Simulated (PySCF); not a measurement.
# UBLYP/aug-cc-pVTZ run of OH (SMILES [OH])

Aim: the vertical electron affinity of OH at UBLYP/aug-cc-pVTZ, from 2 runs. The job is set up through a Python script.

The calculation is run with PySCF 2.14.0.

2 further runs of the same task are left out: 2 set aside as unsound or not needed.

**Experimental background.**

The best established values for the free radical concern the A ²Σ⁺–X ²Π transition. Comb-referenced laser-induced fluorescence on a cold molecular beam puts the v = 0 origin of A at 971954529.2 MHz for ¹⁶OH and at 973940524.8 MHz for ¹⁶OD, the latter with errors of 0.021 and 0.062 MHz [1]. These are origins of an effective Hamiltonian written in N². The stretch is softer in A than in X, so zero-point energy lowers the origin by roughly 280 cm⁻¹ in OH and 200 cm⁻¹ in OD relative to the difference between the potential minima.

For OD, a fit to earlier term values gives 32528.873 cm⁻¹, counted from the lowest X level [2]. This is about 42 cm⁻¹ above the beam value because the zero of energy differs.

The rotational constants of A (v = 0) are 508601.5809 ± 0.0053 MHz for OH and 271124.841 ± 0.013 MHz for OD [1]. For X (v = 0), a global fit from earlier work gives 555661.4693 and 296158.6891 MHz [1], while another set based on earlier data has 18.5504 and 9.8831 cm⁻¹ [2]. The two OH values differ by about 0.016 cm⁻¹, probably through the form of the Hamiltonian. The spin-orbit constant of X in OH, also from earlier data, is −139.0746 cm⁻¹ [2].

Hyperfine constants of A (v = 0) come from fits that join the beam lines to earlier splittings. For the proton, b_F is 772.077 ± 0.026 MHz and c is 161.732 ± 0.068 MHz; for the deuteron they are 118.468 ± 0.020 and 24.863 ± 0.056 MHz, with eQq₀ = 0.277 ± 0.026 MHz [1]. The ratios of H to D, near 6.5, are those expected from the nuclear moments.

The D ²Σ⁻ state was measured by vacuum-ultraviolet Fourier-transform absorption in discharges through water vapour and helium. Counted from the lowest X level, its v = 0 and v = 1 origins are 81798.3457 ± 0.0084 and 84361.745 ± 0.033 cm⁻¹ in OH, and 81904.8700 ± 0.0092 and 83813.5024 ± 0.0059 cm⁻¹ in OD [2]. The vibrational intervals are thus 2563.40 and 1908.63 cm⁻¹. In OD, B is 8.22893 ± 0.00045 cm⁻¹ for v = 0 and 8.0568 ± 0.0059 cm⁻¹ for v = 1 [2].

Matrix values are less direct. The OH stretch lies at 3548.5 cm⁻¹ in irradiated, carbon-doped solid argon at 10 K [4]. A harmonic frequency for the free radical should be roughly 190 cm⁻¹ higher, mostly through anharmonicity, with some 20 cm⁻¹ due to the matrix. In solid neon at 7 K, OH from photolysed trace water shows sharp lines at 308 and 283 nm [3], which match the 0–0 and 1–0 bands of A–X.

The most doubtful value for structural comparison is B = 15.201 ± 0.014 cm⁻¹ for D (v = 0) in OH, a locally perturbed level fitted with higher-order terms [2]. It is about two per cent below what mass scaling from OD gives.

Sources

[1] "Precision spectra of $A\, ^2\Sigma^+,v'=0 \leftarrow X\, ^2\Pi_{3/2},v''=0,J''=3/2$ transitions in $^{16}$OH and $^{16}$OD" (2018, arXiv:1805.10194)
[2] "High-resolution one-photon absorption spectroscopy of the $D\,{}^2\Sigma^- \leftarrow X\,{}^2\Pi$ system of radical OH and OD" (2017, arXiv:1709.02509)
[3] "Can neutral and ionized PAHs be carriers of the UV extinction bump and the diffuse interstellar bands?" (2011, arXiv:1108.2972)
[4] "Laboratory experiments on the low temperature formation of carbonaceous grains in the ISM" (2017, arXiv:1710.08445)

This is context; the session makes no direct comparison.

### 1 Starting point

OH has 2 atoms, charge 0, and is taken as a doublet. SMILES: `[OH]`. Geometry: relaxed at PBE0-D4/def2-TZVP.

Bond lengths: O1–H2 0.973 Å.

### 2 A single-point energy at UBLYP/aug-cc-pVTZ

File run.py:

```python
# [OH]
from pyscf import gto, dft

molecule = gto.Mole()
molecule.atom = [
    ('O', (0.415880, -0.133150, 0.214550)),
    ('H', (-0.415880, 0.133150, -0.214550)),
]
molecule.basis = 'aug-cc-pvtz'
molecule.verbose = 4
molecule.spin = 1
molecule.max_memory = 1860
molecule.charge = 0
molecule.build()

mf = dft.UKS(molecule)
mf.xc = 'blyp'
mf.grids.level = 5
mf.conv_tol = 1e-10
mf.kernel()
if not mf.converged:
    mf = mf.newton().run(mf.mo_coeff, mf.mo_occ)

energy = mf.e_tot
print('E(%s) = %.9f' % ('BLYP', energy))
```

Run with:

```
$ OMP_NUM_THREADS=1 python run.py
```

Standard output:

```text
PySCF version 2.14.0

[INPUT] num. atoms = 2
[INPUT] num. electrons = 9
[INPUT] charge = 0
[INPUT] spin (= nelec alpha-beta = 2S) = 1
[INPUT] symmetry False subgroup None
[INPUT] Mole.unit = angstrom
[INPUT] Symbol           X                Y                Z      unit          X                Y                Z       unit  Magmom
[INPUT]  1 O      0.415880000000  -0.133150000000   0.214550000000 AA    0.785899300684  -0.251617033486   0.405440740025 Bohr   0.0
[INPUT]  2 H     -0.415880000000   0.133150000000  -0.214550000000 AA   -0.785899300684   0.251617033486  -0.405440740025 Bohr   0.0

nuclear repulsion = 4.35057424174363
number of shells = 22
number of NR pGTOs = 83
number of NR cGTOs = 69
basis = aug-cc-pvtz
ecp = {}

******** <class 'pyscf.dft.uks.UKS'> ********
method = UKS
initial guess = minao
damping factor = 0
level_shift factor = 0
DIIS = <class 'pyscf.scf.diis.CDIIS'>
diis_start_cycle = 1
diis_space = 8
diis_damp = 0
SCF conv_tol = 1e-10
SCF conv_tol_grad = None
SCF max_cycles = 50
direct_scf = True
direct_scf_tol = 1e-13
number electrons alpha = 5  beta = 4
XC library pyscf.dft.libxc version 7.0.0
    S. Lehtola, C. Steigemann, M. J.T. Oliveira, and M. A.L. Marques.,  SoftwareX 7, 1–5 (2018)
XC functionals = blyp
    A. D. Becke.,  Phys. Rev. A 38, 3098 (1988)
    C. Lee, W. Yang, and R. G. Parr.,  Phys. Rev. B 37, 785 (1988)
    B. Miehlich, A. Savin, H. Stoll, and H. Preuss.,  Chem. Phys. Lett. 157, 200 (1989)
radial grids:
    Treutler-Ahlrichs [JCP 102, 346 (1995); DOI:10.1063/1.469408] (M4) radial grids

becke partition: Becke, JCP 88, 2547 (1988); DOI:10.1063/1.454033
pruning grids: <function nwchem_prune>
grids dens level: 5
symmetrized grids: False
atomic radii adjust function: <function treutler_atomic_radii_adjust>
small_rho_cutoff = 0
Set gradient conv threshold to 1e-05
tot grids = 66520
init E= -75.6939819406475
[... the frontier-level lines of each cycle are left out ...]


cycle= 1 E= -75.7232020664839  delta_E= -0.0292  |g|= 0.288  |ddm|= 0.574
cycle= 2 E= -75.6556950775866  delta_E= 0.0675  |g|= 0.512  |ddm|= 0.378
cycle= 3 E= -75.7554409428339  delta_E= -0.0997  |g|= 0.0245  |ddm|= 0.24
cycle= 4 E= -75.7556543675199  delta_E= -0.000213  |g|= 0.00692  |ddm|= 0.0147
cycle= 5 E= -75.7556742150111  delta_E= -1.98e-05  |g|= 0.000602  |ddm|= 0.00432
cycle= 6 E= -75.7556744816258  delta_E= -2.67e-07  |g|= 0.000115  |ddm|= 0.000655
cycle= 7 E= -75.7556744955128  delta_E= -1.39e-08  |g|= 1.7e-05  |ddm|= 0.000176
cycle= 8 E= -75.7556744958227  delta_E= -3.1e-10  |g|= 7.49e-06  |ddm|= 3.02e-05
cycle= 9 E= -75.7556744959302  delta_E= -1.07e-10  |g|= 6.04e-06  |ddm|= 2.25e-05
cycle= 10 E= -75.7556744960369  delta_E= -1.07e-10  |g|= 6.04e-06  |ddm|= 2.44e-05
cycle= 11 E= -75.7556744961133  delta_E= -7.64e-11  |g|= 6.04e-06  |ddm|= 1.75e-05
Extra cycle  E= -75.7556744962141  delta_E= -1.01e-10  |g|= 6.04e-06  |ddm|= 2.29e-05
converged SCF energy = -75.7556744962141  <S^2> = 0.75225008  2S+1 = 2.0022488
E(BLYP) = -75.755674496
```

Run time: 5.1 s. Hardware: 1 thread of Arm Neoverse V2, shared host; peak memory 0.32 GiB.

### 3 The singlet anion at the same level

File mol.xyz:

```xyz
2

O      0.415880    -0.133150     0.214550
H     -0.415880     0.133150    -0.214550
```

File calc.py:

```python
from pyscf import gto, dft

mol = gto.M(
    atom='mol.xyz',
    max_memory=1860,
    basis='aug-cc-pvtz',
    charge=-1,
    verbose=4,
)

mf = dft.RKS(mol, xc='blyp')
mf.grids.level = 5
mf.conv_tol = 1e-10
mf.kernel()
if not mf.converged:
    mf = mf.newton().run(mf.mo_coeff, mf.mo_occ)

e_tot = mf.e_tot
print(f'total energy: {e_tot:.8f} hartree')
```

Run with:

```
$ OMP_NUM_THREADS=1 python calc.py
```

Standard output:

```text
PySCF version 2.14.0

[INPUT] num. atoms = 2
[INPUT] num. electrons = 10
[INPUT] charge = -1
[INPUT] spin (= nelec alpha-beta = 2S) = 0
[INPUT] symmetry False subgroup None
[INPUT] Mole.unit = angstrom
[INPUT] Symbol           X                Y                Z      unit          X                Y                Z       unit  Magmom
[INPUT]  1 O      0.415880000000  -0.133150000000   0.214550000000 AA    0.785899300684  -0.251617033486   0.405440740025 Bohr   0.0
[INPUT]  2 H     -0.415880000000   0.133150000000  -0.214550000000 AA   -0.785899300684   0.251617033486  -0.405440740025 Bohr   0.0

nuclear repulsion = 4.35057424174363
number of shells = 22
number of NR pGTOs = 83
number of NR cGTOs = 69
basis = aug-cc-pvtz
ecp = {}

******** <class 'pyscf.dft.rks.RKS'> ********
method = RKS
initial guess = minao
damping factor = 0
level_shift factor = 0
DIIS = <class 'pyscf.scf.diis.CDIIS'>
diis_start_cycle = 1
diis_space = 8
diis_damp = 0
SCF conv_tol = 1e-10
SCF conv_tol_grad = None
SCF max_cycles = 50
direct_scf = True
direct_scf_tol = 1e-13
XC library pyscf.dft.libxc version 7.0.0
    S. Lehtola, C. Steigemann, M. J.T. Oliveira, and M. A.L. Marques.,  SoftwareX 7, 1–5 (2018)
XC functionals = blyp
    A. D. Becke.,  Phys. Rev. A 38, 3098 (1988)
    C. Lee, W. Yang, and R. G. Parr.,  Phys. Rev. B 37, 785 (1988)
    B. Miehlich, A. Savin, H. Stoll, and H. Preuss.,  Chem. Phys. Lett. 157, 200 (1989)
radial grids:
    Treutler-Ahlrichs [JCP 102, 346 (1995); DOI:10.1063/1.469408] (M4) radial grids

becke partition: Becke, JCP 88, 2547 (1988); DOI:10.1063/1.454033
pruning grids: <function nwchem_prune>
grids dens level: 5
symmetrized grids: False
atomic radii adjust function: <function treutler_atomic_radii_adjust>
small_rho_cutoff = 0
Set gradient conv threshold to 1e-05
Initial guess from minao.
tot grids = 66520
init E= -75.6939819406475
  HOMO = -0.362958787237788  LUMO = -0.0317349341547768  gap/eV = 9.01306
cycle= 1 E= -75.5311995794748  delta_E= 0.163  |g|= 1.18  |ddm|= 0.706

WARN: HOMO 0.271037126241999 == LUMO 0.271037126263466

cycle= 2 E= -70.3135240635474  delta_E= 5.22  |g|= 3.26  |ddm|= 54.8
  HOMO = -0.0773728167963647  LUMO = 0.113795228831611  gap/eV = 5.20195
cycle= 3 E= -75.7598060283604  delta_E= -5.45  |g|= 0.486  |ddm|= 54.7
  HOMO = 0.0898992061558042  LUMO = 0.137736713221257  gap/eV = 1.30172
cycle= 4 E= -75.8252966868554  delta_E= -0.0655  |g|= 0.0898  |ddm|= 0.463
  HOMO = 0.0828013430147789  LUMO = 0.134029311882411  gap/eV = 1.39398
cycle= 5 E= -75.8271481956059  delta_E= -0.00185  |g|= 0.0251  |ddm|= 0.0838
  HOMO = 0.0819513780488595  LUMO = 0.134026836355055  gap/eV = 1.41705
cycle= 6 E= -75.8273022385058  delta_E= -0.000154  |g|= 0.000954  |ddm|= 0.0195
  HOMO = 0.0817119944076243  LUMO = 0.13385367701785  gap/eV = 1.41885
cycle= 7 E= -75.8273023819167  delta_E= -1.43e-07  |g|= 0.000308  |ddm|= 0.000468
  HOMO = 0.0817276972397538  LUMO = 0.133852845699767  gap/eV = 1.41840
cycle= 8 E= -75.8273023984623  delta_E= -1.65e-08  |g|= 0.000108  |ddm|= 0.000118
  HOMO = 0.081739178628425  LUMO = 0.133855372395031  gap/eV = 1.41815
cycle= 9 E= -75.8273024008678  delta_E= -2.41e-09  |g|= 1.44e-05  |ddm|= 5.12e-05
  HOMO = 0.0817411747614862  LUMO = 0.133855818357663  gap/eV = 1.41811
cycle= 10 E= -75.8273024009124  delta_E= -4.46e-11  |g|= 1.72e-07  |ddm|= 8.05e-06
  HOMO = 0.0817411276291877  LUMO = 0.133855817619667  gap/eV = 1.41811
Extra cycle  E= -75.8273024009122  delta_E= 1.56e-13  |g|= 4.77e-07  |ddm|= 3.62e-07
converged SCF energy = -75.8273024009122
total energy: -75.82730240 hartree
```

It took 2.7 s on 1 thread of Arm Neoverse V2, shared host; peak memory 0.31 GiB.

### 4 Summary of results

Level: UBLYP/aug-cc-pVTZ.

| quantity | value |
| --- | --- |
| doublet OH: total energy | -75.75567 Eh |
| doublet OH: dipole moment | 1.60 D |
| doublet OH: HOMO energy (highest over α and β) | -7.37 eV |
| doublet OH: LUMO energy (lowest over α and β) | -6.54 eV |
| doublet OH: ⟨S²⟩ | 0.752 |
| singlet anion: total energy | -75.82730 Eh |
| singlet anion: HOMO energy | 2.22 eV |
| singlet anion: LUMO energy | 3.64 eV |
| singlet anion: HOMO–LUMO gap (to an unbound level, set by the basis) | 1.42 eV |
| vertical electron affinity (to the singlet anion) | 1.949 eV |

What this shows: At fixed nuclei the extra electron is bound by 1.95 eV (188 kJ/mol). The HOMO (singlet anion) lies at positive energy, 2.22 eV, as semi-local functionals often give for anions; only total energies tell whether the electron is bound.
